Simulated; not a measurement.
# LiB+ (doublet): one geometry, many settings at distance B1–Li2 = 2.003 Å

Aim: run LiB+ (doublet) at one geometry under a spread of methods and options, and see what each costs and gives.

Program: an electronic-structure code, Gaussian basis. Level of theory: the settings change from run to run. These are calculated values, not measurements.

37 further runs of the same task are left out: 13 for a known fault of the program, 22 that didn't finish, 2 set aside as unsound or not needed. Runs told in other sessions of the task aren't counted.

## Step 1: The system

The geometry derives from a PBE0/def2-TZVP stationary point (not a proven minimum). One bond is set to the value named and the two fragments are kept rigid.

2 atoms, charge 1, spin multiplicity 2.

Atoms are counted from 1 here; the program's logs count them from 0.

Bond lengths: B1–Li2 2.003 Å.

As a file:

```xyz
2

B     0.00000    0.00000    0.00000
Li    0.00000    0.00000    2.00300
```

## Step 2: CCSD(T) on ROHF/6-31G*

in.yaml

```yaml
crystal:
  periodic: [false, false, false]
  atoms:
    - {symbol: B, position_ang: [0.000000, 0.000000, 0.000000]}
    - {symbol: Li, position_ang: [0.000000, 0.000000, 2.003000]}
basis:
  gaussian: {orbitals: "6-31G*"}
total_charge: 1
magnetization: {spin_polarized: false, initial_magnetization: 1}
hamiltonian: {pseudopotentials: {relativity: scalar}}
correlation: {method: ccsd_t, electrons: all}
```

Started as:

```bash
> dft run in.yaml --threads 1 --pin off --events-out ev --progress --plain --max-ram 2393MiB
```

Log (excerpt; [...] marks lines left out):

```text
Functional definition: HF
  name "HF"
  cite "Fock, Z. Phys. 61, 126 (1930) doi:10.1007/BF01340294"
  parent pbe
[...]
280 factors; integrals over basis functions are off by at most 5.1e-4 eV
[...]
mean field -864.82478963 eV, -31.7817248197 hartree, gradient 4.1e-6 eV, S^2 0.750000; 7 other end points of the search recorded, 0 dependent functions left out
[...]
determinant -864.82478963 eV, -31.7817248197 hartree, with singles and doubles -866.56493823 eV, -31.8456741012 hartree
determinant -864.16106793 eV, -31.7573334970 hartree, with singles and doubles -865.97160999 eV, -31.8238696906 hartree
reference -864.82478963 eV, -31.7817248197 hartree; 4, 3 occupied and 26, 27 virtual orbitals, 280 factors
second order -1.13202772 eV of doubles, -0.04193223 eV of singles
cycle   1  -1.69974434 eV  change   -1.2e-1 eV  update   1.6e-2
[...]
cycle   9  -1.70545709 eV  change   -6.7e-7 eV  update   3.3e-6
perturbative correction -0.02677680 eV, -0.0009840294 hartree
Total energy: -866.55702352 eV, -31.8453832410 hartree
Relativity: scalar
```

Wall time 1 s (1 thread of Arm Neoverse N1, shared host).

From the report: correlation -1.7322 eV; T1 0.018; largest double amplitude 0.10.

## Step 3: MRCISD+Q(1,8)/def2-SVPD

in.yaml

```yaml
crystal:
  periodic: [false, false, false]
  atoms:
    - {symbol: B, position_ang: [0.000000, 0.000000, 0.000000]}
    - {symbol: Li, position_ang: [0.000000, 0.000000, 2.003000]}
basis:
  gaussian: {orbitals: def2-SVPD, fitting: {mean_field: def2-universal-jkfit}}
total_charge: 1
magnetization: {spin_polarized: false, initial_magnetization: 1}
correlation: {method: fic_mrcisd_q, electrons: outside_noble_gas, active_space: {window: {electrons: 1, orbitals: 8}}}
```

The command is unchanged.

Log (excerpt; [...] marks lines left out):

```text
Functional definition: HF
  name "HF"
  cite "Fock, Z. Phys. 61, 126 (1930) doi:10.1007/BF01340294"
  parent pbe
[...]
126 factors; integrals over basis functions are off by at most 1.7e-1 eV
[...]
mean field -863.90312889 eV, -31.7478544123 hartree, gradient 6.6e-7 eV, S^2 0.750000; 7 other end points of the search recorded, 0 dependent functions left out
reference -863.90312889 eV, -31.7478544123 hartree; 4, 3 occupied and 28, 29 virtual orbitals, 126 factors
state -863.90312889 eV, -31.7478544123 hartree
contracted CI cycle   1: correlation 0.00000000 eV, 0.0000000000 hartree, residual 7.20e0 eV
contracted CI cycle   2: correlation -1.39176523 eV, -0.0511464288 hartree, residual 1.94e0 eV
contracted CI cycle   3: correlation -1.55471807 eV, -0.0571348351 hartree, residual 7.93e-1 eV
contracted CI cycle   4: correlation -1.57148111 eV, -0.0577508656 hartree, residual 1.63e-1 eV
contracted CI cycle   5: correlation -1.57227300 eV, -0.0577799670 hartree, residual 4.37e-2 eV
contracted CI cycle   6: correlation -1.57235597 eV, -0.0577830163 hartree, residual 1.88e-2 eV
contracted CI cycle   7: correlation -1.57236866 eV, -0.0577834823 hartree, residual 6.22e-3 eV
contracted CI cycle   8: correlation -1.57236991 eV, -0.0577835286 hartree, residual 1.83e-3 eV
contracted CI cycle   9: correlation -1.57237005 eV, -0.0577835334 hartree, residual 7.08e-4 eV
contracted CI cycle  10: correlation -1.57237006 eV, -0.0577835341 hartree, residual 2.11e-4 eV
state -863.90312889 eV, -31.7478544123 hartree; corrected -865.58661157 eV, -31.8097212596 hartree
WARN: 7 active orbitals are nearly empty or full. The corrections depend on them more than the energy does, and are more stable in an active space without them
Total energy: -865.58661157 eV, -31.8097212596 hartree
```

Run time: 2.2 s. Hardware: 1 thread of Arm Neoverse N1, shared host.

From the report: 4 determinants; active occupations 1.00, 0.00, 0.00, 0.00, 0.00, 0.00, 0.00, 0.00. 

## Step 4: CASCI(5,7)/cc-pVDZ

in.yaml

```yaml
crystal:
  periodic: [false, false, false]
  atoms:
    - {symbol: B, position_ang: [0.000000, 0.000000, 0.000000]}
    - {symbol: Li, position_ang: [0.000000, 0.000000, 2.003000]}
basis:
  gaussian: {orbitals: cc-pVDZ}
total_charge: 1
magnetization: {spin_polarized: false, initial_magnetization: 1}
correlation: {active_space: {window: {electrons: 5, orbitals: 7}, fixed_orbitals: true}}
```

The command is unchanged.

Log:

```text
Functional definition: HF
  name "HF"
  cite "Fock, Z. Phys. 61, 126 (1930) doi:10.1007/BF01340294"
  parent pbe
  exchange = exact_x
  correlation = 0
263 factors; integrals over basis functions are off by at most 6.1e-4 eV
mean field evaluation 1: about -864.4296 eV, gradient 5.1e0 eV
mean field evaluation 2: about -864.4425 eV, gradient 5.1e0 eV
mean field evaluation 4: about -864.7279 eV, gradient 6.6e-1 eV
mean field evaluation 8: about -864.7420 eV, gradient 3.6e-4 eV
mean field evaluation 16: about -864.0590 eV, gradient 2.6e-5 eV
mean field evaluation 32: about -864.6825 eV, gradient 6.7e-1 eV
mean field -864.74198179 eV, -31.7786816876 hartree, gradient 7.9e-6 eV, S^2 0.750000; 7 other end points of the search recorded, 0 dependent functions left out
reference -864.74198179 eV, -31.7786816876 hartree; 4, 3 occupied and 24, 25 virtual orbitals, 263 factors
state -865.14640168 eV, -31.7935438445 hartree
WARN: the results are in doubt because the space or a class takes a part of the degenerate orbitals at -2.0163 eV
Total energy: -865.14640168 eV, -31.7935438445 hartree
In doubt: the space or a class takes a part of the degenerate orbitals at -2.0163 eV
```

Run time: 0.3 s. Hardware: 1 thread of Arm Neoverse N1, shared host.

From the report: 196 determinants; active occupations 2.00, 1.95, 1.00, 0.03, 0.02, 0.00, 0.00. The program marks this result as in doubt; its last lines say why.

## Step 5: HF (UHF)/def2-SVPD

in.yaml

```yaml
crystal:
  periodic: [false, false, false]
  atoms:
    - {symbol: B, position_ang: [0.000000, 0.000000, 0.000000]}
    - {symbol: Li, position_ang: [0.000000, 0.000000, 2.003000]}
basis:
  gaussian: {orbitals: def2-SVPD}
total_charge: 1
magnetization: {spin_polarized: true, initial_magnetization: 1}
hamiltonian: {xc: hf}
output: {orbitals: {seedname: orbitals}}
```

The command is unchanged.

Log:

```text
Functional definition: HF
  name "HF"
  cite "Fock, Z. Phys. 61, 126 (1930) doi:10.1007/BF01340294"
  parent pbe
  exchange = exact_x
  correlation = 0
391 factors; their error is unknown
mean field evaluation 1: about -863.6371 eV, gradient 5.2e0 eV
mean field evaluation 2: about -863.9127 eV, gradient 1.8e0 eV
mean field evaluation 4: about -863.9794 eV, gradient 2.3e-1 eV
mean field evaluation 8: about -863.9784 eV, gradient 1.8e-4 eV
mean field evaluation 16: about -861.9792 eV, gradient 1.2e1 eV
mean field evaluation 32: about -861.9032 eV, gradient 1.2e1 eV
mean field evaluation 64: about -863.3600 eV, gradient 5.7e-2 eV
mean field -863.97842825 eV, -31.7506216125 hartree, gradient 2.2e-5 eV, S^2 0.757131; 3 other end points of the search recorded, 0 dependent functions left out
reference -863.97842825 eV, -31.7506216125 hartree; 4, 3 occupied and 28, 29 virtual orbitals, 391 factors
Total energy: -863.97842825 eV, -31.7506216125 hartree
```

Wall time 0.33 s (1 thread of Arm Neoverse N1, shared host).

From the report: ⟨S²⟩ of the determinant 0.757 (pure doublet: 0.75).

## Step 6: CISD/x2c-TZVPPall

in.yaml

```yaml
crystal:
  periodic: [false, false, false]
  atoms:
    - {symbol: B, position_ang: [0.000000, 0.000000, 0.000000]}
    - {symbol: Li, position_ang: [0.000000, 0.000000, 2.003000]}
basis:
  gaussian: {orbitals: x2c-TZVPPall}
total_charge: 1
magnetization: {spin_polarized: false, initial_magnetization: 1}
correlation: {active_space: {ras: {orbitals: [1, 1, 46], electrons: 3, max_holes: 2, max_particles: 2}, fixed_orbitals: true}}
output: {forces: true}
```

Same command.

Log (excerpt; [...] marks lines left out):

```text
Functional definition: HF
  name "HF"
  cite "Fock, Z. Phys. 61, 126 (1930) doi:10.1007/BF01340294"
  parent pbe
[...]
340 factors; integrals over basis functions are off by at most 1.3e-3 eV
[...]
mean field -865.06782020 eV, -31.7906560285 hartree, gradient 2.2e-6 eV, S^2 0.750000; 6 other end points of the search recorded, 0 dependent functions left out
reference -865.06782020 eV, -31.7906560285 hartree; 4, 3 occupied and 46, 47 virtual orbitals, 340 factors
state -866.80748634 eV, -31.8545875796 hartree
[...]
Total energy: -866.80748634 eV, -31.8545875796 hartree
Relativity: scalar
Atom 0 at     0.000000     0.000000     0.000000 Å, force    -0.000000    -0.000000    -2.142668 eV/Å
Atom 1 at     0.000000     0.000000     2.003000 Å, force     0.000000     0.000000     2.142668 eV/Å
Dipole moment:     0.000000    -0.000000     0.885298 e Å
```

Run time: 4.4 s. Hardware: 1 thread of Arm Neoverse N1, shared host.

From the report: 2,030 determinants.

## Step 7: CCSD(T) on UHF/def2-mTZVP

in.yaml

```yaml
crystal:
  periodic: [false, false, false]
  atoms:
    - {symbol: B, position_ang: [0.000000, 0.000000, 0.000000]}
    - {symbol: Li, position_ang: [0.000000, 0.000000, 2.003000]}
basis:
  gaussian: {orbitals: def2-mTZVP}
total_charge: 1
magnetization: {spin_polarized: true, initial_magnetization: 1}
correlation: {method: ccsd_t, electrons: valence}
accuracy: high
```

Launched as before.

Log (excerpt; [...] marks lines left out):

```text
Functional definition: HF
  name "HF"
  cite "Fock, Z. Phys. 61, 126 (1930) doi:10.1007/BF01340294"
  parent pbe
[...]
479 factors; integrals over basis functions are off by at most 4.6e-9 eV
[...]
mean field -864.88443577 eV, -31.7839167748 hartree, gradient 1.9e-8 eV, S^2 0.755668; 9 other end points of the search recorded, 0 dependent functions left out
determinant -864.88443577 eV, -31.7839167748 hartree, with singles and doubles -866.77611857 eV, -31.8534348354 hartree
determinant -864.22962140 eV, -31.7598527906 hartree, with singles and doubles -866.12150762 eV, -31.8293783270 hartree
1 core orbitals not correlated: weight in the atoms' cores, before any rotation towards them, 1.000 or more for the frozen orbitals, at most 0.000 for the correlated occupied ones
reference -864.88443577 eV, -31.7839167748 hartree; 3, 2 occupied and 23, 24 virtual orbitals, 479 factors
second order -1.29780315 eV of doubles, -0.00000000 eV of singles
cycle   1  -1.85028932 eV  change   -6.3e-2 eV  update   1.7e-2
[...]
cycle  21  -1.86070243 eV  change   3.2e-10 eV  update  1.8e-10
perturbative correction -0.02198100 eV, -0.0008077868 hartree
Total energy: -866.76711919 eV, -31.8531041145 hartree
```

Run time: 1.1 s. Hardware: 1 thread of Arm Neoverse N1, shared host.

From the report: ⟨S²⟩ of the determinant 0.756 (pure doublet: 0.75); correlation -1.8827 eV; T1 0.015; largest double amplitude 0.11.

## Step 8: CCSDT/def2-mTZVP

Changes to in.yaml since step 7:

```diff
@@ -9,3 +9,5 @@
 magnetization: {spin_polarized: true, initial_magnetization: 1}
-correlation: {method: ccsd_t, electrons: valence}
+hamiltonian: {xc: {name: r2SCAN}}
+correlation: {method: ccsdt, electrons: valence}
 accuracy: high
+scf: {lower_state_search: full}
```

Launched as before.

Log (excerpt; [...] marks lines left out):

```text
Functional definition: r2SCAN
  name "r2SCAN"
  cite "Furness, Kaplan, Ning, Perdew & Sun, J. Phys. Chem. Lett. 11, 8208 (2020) doi:10.1021/acs.jpclett.0c02405"
  cite "Furness, Kaplan, Ning, Perdew & Sun, J. Phys. Chem. Lett. 11, 9248 (2020) doi:10.1021/acs.jpclett.0c03077"
  parent r2scan
[...]
479 factors; integrals over basis functions are off by at most 4.6e-9 eV
[...]
mean field -868.90344508 eV, -31.9316126429 hartree, gradient 4.3e-8 eV, S^2 0.754281; 10 other end points of the search recorded, 0 dependent functions left out
1 core orbitals not correlated: weight in the atoms' cores, before any rotation towards them, 1.000 or more for the frozen orbitals, at most 0.000 for the correlated occupied ones
reference -864.83667619 eV, -31.7821616425 hartree; 3, 2 occupied and 23, 24 virtual orbitals, 479 factors
second order -1.32646017 eV of doubles, -0.02796028 eV of singles
cycle   1  -1.67506211 eV  change   -3.2e-1 eV  update   5.5e-2
[...]
cycle  20  -1.92573062 eV  change  -2.3e-11 eV  update  3.3e-10
Total energy: -866.76240681 eV, -31.8529309375 hartree
```

It took 21 s on 1 thread of Arm Neoverse N1, shared host.

From the report: ⟨S²⟩ of the determinant 0.754 (pure doublet: 0.75); correlation -1.9257 eV; T1 0.008; largest double amplitude 0.11. The orbitals are Kohn-Sham ones, so correlation energy and T1 don't compare with those on Hartree-Fock orbitals.

## Step 9: CCSD(T) on ROHF/def2-TZVP

in.yaml

```yaml
crystal:
  periodic: [false, false, false]
  atoms:
    - {symbol: B, position_ang: [0.000000, 0.000000, 0.000000]}
    - {symbol: Li, position_ang: [0.000000, 0.000000, 2.003000]}
basis:
  gaussian: {orbitals: def2-TZVP, fitting: {mean_field: def2-universal-jkfit}}
total_charge: 1
magnetization: {spin_polarized: false, initial_magnetization: 1}
correlation: {method: ccsd_t, electrons: outside_noble_gas}
output: {forces: true}
```

The command is unchanged.

Log (excerpt; [...] marks lines left out):

```text
Functional definition: HF
  name "HF"
  cite "Fock, Z. Phys. 61, 126 (1930) doi:10.1007/BF01340294"
  parent pbe
[...]
126 factors; integrals over basis functions are off by at most 2.9e0 eV
[...]
mean field -864.86676202 eV, -31.7832672764 hartree, gradient 1.6e-6 eV, S^2 0.750000; 6 other end points of the search recorded, 0 dependent functions left out
[...]
determinant -864.86676202 eV, -31.7832672764 hartree, with singles and doubles -866.65439765 eV, -31.8489616741 hartree
determinant -864.17013053 eV, -31.7576665415 hartree, with singles and doubles -866.08545265 eV, -31.8280533310 hartree
2 core orbitals not correlated: weight in the atoms' cores, before any rotation towards them, 1.000 or more for the frozen orbitals, at most 0.000 for the correlated occupied ones
reference -864.86676202 eV, -31.7832672764 hartree; 2, 1 occupied and 41, 42 virtual orbitals, 126 factors
second order -1.14879209 eV of doubles, -0.05164354 eV of singles
cycle   1  -1.73115097 eV  change   -7.1e-2 eV  update   1.8e-2
[...]
cycle  12  -1.74197297 eV  change   -1.5e-7 eV  update   1.2e-7
perturbative correction -0.03481675 eV, -0.0012794918 hartree
[...]
Total energy: -866.64355174 eV, -31.8485630942 hartree
Atom 0 at     0.000000     0.000000     0.000000 Å, force    -0.000000     0.000000    -2.147431 eV/Å
Atom 1 at     0.000000     0.000000     2.003000 Å, force     0.000000    -0.000000     2.147431 eV/Å
Dipole moment:    -0.000000     0.000000     0.887277 e Å
```

Wall time 1.7 s (1 thread of Arm Neoverse N1, shared host).

From the report: correlation -1.7768 eV; T1 0.032; largest double amplitude 0.10.

## Step 10: BCCD(T) on ROHF/6-31G*

in.yaml

```yaml
crystal:
  periodic: [false, false, false]
  atoms:
    - {symbol: B, position_ang: [0.000000, 0.000000, 0.000000]}
    - {symbol: Li, position_ang: [0.000000, 0.000000, 2.003000]}
basis:
  gaussian: {orbitals: "6-31G*", fitting: {mean_field: def2-universal-jkfit}}
total_charge: 1
magnetization: {spin_polarized: false, initial_magnetization: 1}
correlation: {method: bccd_t, electrons: outside_noble_gas, diis_vectors: 1}
scf: {lower_state_search: off}
```

Launched as before.

Log (excerpt; [...] marks lines left out):

```text
Functional definition: HF
  name "HF"
  cite "Fock, Z. Phys. 61, 126 (1930) doi:10.1007/BF01340294"
  parent pbe
[...]
126 factors; integrals over basis functions are off by at most 2.9e-1 eV
[...]
mean field -864.62808103 eV, -31.7744959119 hartree, gradient 1.8e-6 eV, S^2 0.750000; 0 other end points of the search recorded, 0 dependent functions left out
2 core orbitals not correlated: weight in the atoms' cores, before any rotation towards them, 1.000 or more for the frozen orbitals, at most 0.000 for the correlated occupied ones
reference -864.62808103 eV, -31.7744959119 hartree; 2, 1 occupied and 26, 27 virtual orbitals, 126 factors
second order -1.00022492 eV of doubles, -0.04127841 eV of singles
cycle   1  -1.35608236 eV  change   -3.1e-1 eV  update   5.7e-2
[...]
cycle  16  -1.57955934 eV  change   -7.9e-7 eV  update   1.8e-6
perturbative correction -0.02305296 eV, -0.0008471807 hartree
Total energy: -866.23069333 eV, -31.8333908276 hartree
Checks for a lower state left out: stability, starts, cluster_reference, orbital_swaps, neighbouring_geometries, increment
```

Wall time 0.36 s (1 thread of Arm Neoverse N1, shared host).

From the report: correlation -1.6026 eV; largest double amplitude 0.10.

## Step 11: All runs side by side

 † marks a result that the program doubts.

```csv
level,correlated,functions,energy (eV),time
CCSD(T) on ROHF/6-31G* (relativity set),all,30,-866.5570,1 s
"MRCISD+Q(1,8)/def2-SVPD †",outside noble gas,32,-865.5866,2.2 s
"CASCI(5,7)/cc-pVDZ †",,28,-865.1464,0.3 s
HF (UHF)/def2-SVPD,,32,-863.9784,0.33 s
CISD/x2c-TZVPPall,outside noble gas,50,-866.8075,4.4 s
CCSD(T) on UHF/def2-mTZVP,valence,27,-866.7671,1.1 s
CCSDT/def2-mTZVP (on r2SCAN orbitals),valence,27,-866.7624,21 s
CCSD(T) on ROHF/def2-TZVP,outside noble gas,45,-866.6436,1.7 s
BCCD(T) on ROHF/6-31G*,outside noble gas,30,-866.2307,0.36 s
```

## Step 12: Outcome

| quantity | value |
| --- | --- |
| runs | 9 |
| quickest | CASCI(5,7)/cc-pVDZ †, 0.3 s |
| slowest | CCSDT/def2-mTZVP (on r2SCAN orbitals), 21 s |

Total energies in different bases, with other cores or another treatment of relativity can't be set against each other. CCSDT/def2-mTZVP (on r2SCAN orbitals) took 70 times as long as CASCI(5,7)/cc-pVDZ †; the jobs differ in more than the method.
